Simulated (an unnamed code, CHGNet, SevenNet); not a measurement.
**Equilibrium lattice constant a of rock-salt SrS: levels of theory against measurement**

Reference value: 6.024 Å (measured, temperature not stated, not corrected to a static lattice; as tabulated in Roshan et al. (2021), arXiv:2110.13857).

```
level (code)     value (Å)
---------------  ---------
CHGNet 0.3.0         6.068
CHGNet-r²SCAN        6.039
SevenNet-l3i5        6.063
LDA (unnamed code)             ?
PBE (unnamed code)             ?
PBEsol (unnamed code)          ?
r²SCAN (unnamed code)      6.043
HSE06 (unnamed code)       6.035
PBE0 (unnamed code)        6.033
```

Problem. Fill in the missing entries.

Solution. 
- LDA (unnamed code), value (Å): 5.904
- PBE (unnamed code), value (Å): 6.057
- PBEsol (unnamed code), value (Å): 5.970

Differences against the reference: CHGNet 0.3.0 +0.73 %, CHGNet-r²SCAN +0.25 %, SevenNet-l3i5 +0.65 %, LDA -1.99 %, PBE +0.55 %, PBEsol -0.90 %, r²SCAN +0.32 %, HSE06 +0.18 %, PBE0 +0.15 %.

The reference's temperature isn't stated, so close values are not ranked against it. Off by more than 1.25 %, or 1.75 % on the side where a correction would as a rule narrow the miss (bounds picked here): LDA (-1.99 %).

The measured value isn't corrected to a static lattice, so vibrations enter the comparison. A static lattice is as a rule a little smaller than the measured one.  Cutoffs and k meshes differ between the levels. The unnamed code's density-functional and Hartree–Fock values are scalar-relativistic unless marked +SOC, with PAW data made under PBE.

Machine-learned potentials (CHGNet 0.3.0, CHGNet-r²SCAN, SevenNet-l3i5) are trained on DFT data: a solid inside that data is no test of them.

Differences are worked out from the printed values.
